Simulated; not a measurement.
Results of r²SCAN+rVV10 (plane waves, PAW) for rock-salt TiN.

Settings: plane-wave cutoff 560 eV, 22×22×22 k mesh, Fermi–Dirac smearing 0.05 eV, no spin polarisation, scalar-relativistic PAW data made under PBE.

Pressure at four volumes; x = ln(V/9.426 Å³). One pressure is withheld.

```csv
V (Å³/atom),x,P (GPa)
8.861,-0.0618,21.19
9.426,0.0000,0.02
9.803,0.0392,-10.84
9.992,0.0583,?
```

**Question.** Pass a parabola P(x) through the three rows shown, estimate the bulk modulus and its pressure derivative near zero pressure, and predict the withheld pressure.

**Answer.** Slopes between the rows: (0.02 − (21.19))/(0.0000 − (-0.0618)) = -342.56 and (-10.84 − (0.02))/(0.0392 − (0.0000)) = -277.04 GPa. Their difference over the span 0.1010 is c = 65.52/0.1010 = 648.7 GPa, so P(x) = 21.19 + (-342.56)(x − (-0.0618)) + 648.7 (x − (-0.0618))(x − (0.0000)). At the middle row B = −dP/dx = −[-342.56 + 648.7 × 0.0618] = 302.5 GPa, and B′ = dB/dP = 2c/B = 4.3. At x = 0.0583 the parabola gives -15.41 GPa; the run gives -15.48 GPa. The Birch–Murnaghan fit to the energies at all volumes has B0 = 300 GPa and B′ = 4.2.

Measured, for comparison: bulk modulus 288 GPa (temperature not stated, no zero-point or thermal correction; as tabulated in Krasnenko and Brik (2013), arXiv:1306.3139). Computed (rounded) less measured: bulk modulus +4 %. A static lattice is as a rule a little smaller and stiffer than an uncorrected measurement, which narrows the difference in the bulk modulus and would widen misses of the other sign.
